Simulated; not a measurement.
# Band gap of rock-salt SrO: levels of theory against measurement

Reference value: 5.63 eV (measured, zero-point renormalisation of 326 meV (computed, non-adiabatic AHC, without the lattice-expansion part) added back to the 80 K gap 5.3 eV; as tabulated in Miglio et al. (2020), arXiv:2011.12765).

### Question
Which of these levels comes closest to the reference?
A. B3LYP (VWN-RPA form)
B. r²SCAN+SOC
C. G0W0@PBE0
D. LDA

### Answer
A, B3LYP (VWN-RPA form)

```tsv
level (code)	value (eV)	cell (Å³/atom)	error (eV)
LDA	3.16	17.17	-2.47
r²SCAN+SOC	3.78	17.17	-1.85
B3LYP (VWN-RPA form)	5.22	17.17	-0.41
G0W0@PBE0	6.30 ± 0.0004	17.17	+0.67
```

The best agreement in this table is that of B3LYP (VWN-RPA form) (-0.41 eV). Farthest off: LDA (-2.47 eV). Of these only B3LYP (VWN-RPA form) lands within 0.5 eV.

Semilocal Kohn–Sham gaps run low as a rule, and all computed values are for a static lattice, while measured ones hold electron–phonon shifts unless said otherwise. Spin–orbit coupling is included only where a level's name says +SOC; with heavier elements it mostly lowers gaps and can invert bands.  A ± on a computed value is a rough bar: the spread of its extrapolation, a floor set from checks against published values, or a statistical error. G0W0@PBE0: GW on a hybrid start was not checked against another program. All four computed gaps are indirect (Γ to X). Values are at the measured cell. Cutoffs and k meshes differ between the levels. The program's density-functional and Hartree–Fock values are scalar-relativistic unless marked +SOC, with PAW data made under PBE.

Differences are worked out from the printed values.
